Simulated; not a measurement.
We consider rock-salt RbF, described by r²SCAN-D4 (PAW).

Numerical settings: plane-wave cutoff 560 eV, 10×10×10 k mesh, Fermi–Dirac smearing 0.01 eV, scalar-relativistic PAW data made under PBE.

Properties against volume:

```tsv
V (Å³/atom)	P (GPa)	direct gap at Γ (eV)	smallest gap on the k mesh (eV)
20.894	2.23	6.839	6.646
21.339	1.39	6.723	6.560
21.783	0.65	6.613	6.476
22.228	0.00	6.508	6.395
22.672	-0.58	6.408	6.317
23.117	-1.10	6.312	6.241
23.561	-1.55	6.220	6.168
```

The fundamental gap (6.40 eV at the equilibrium volume, with added k points) lies elsewhere than Γ–Γ.

Measured, for comparison: band gap 10.3 eV (temperature not stated, not corrected to a static lattice; as tabulated in Aguado et al. (1998), arXiv:cond-mat/9809176).

Spin–orbit coupling is not included.
